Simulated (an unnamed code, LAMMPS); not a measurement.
**fcc Ag, equilibrium lattice constant a**

Reference value: 4.062 Å (measured, static lattice: zero-point anharmonic expansion removed, our sources range from 4.056 to 4.063; as tabulated in Mejia-Rodriguez and Trickey (2018), arXiv:1807.09216).

Task: Put these levels in order of the equilibrium lattice constant a that they give for fcc Ag, smallest first: EAM u3 (LAMMPS), Hartree–Fock (unnamed code), LDA (unnamed code).

Result: LDA (4.001 Å), EAM u3 (4.090 Å), Hartree–Fock (4.466 Å)

Errors against the reference: EAM u3 +0.69 %, LDA -1.50 %, Hartree–Fock +9.95 %.

Hartree–Fock: the lattice constant is about a tenth larger than the measured one, since the level leaves out electron correlation, which adds much to the binding of silver. Cutoffs and k meshes differ between the levels. The unnamed code's density-functional and Hartree–Fock values are scalar-relativistic unless marked +SOC, with PAW data made under PBE.

Empirical potentials (EAM u3) are fitted to chosen data: where that held the value shown, agreement is built in, and what lay outside the fit can be far off.

Differences are worked out from the printed values.
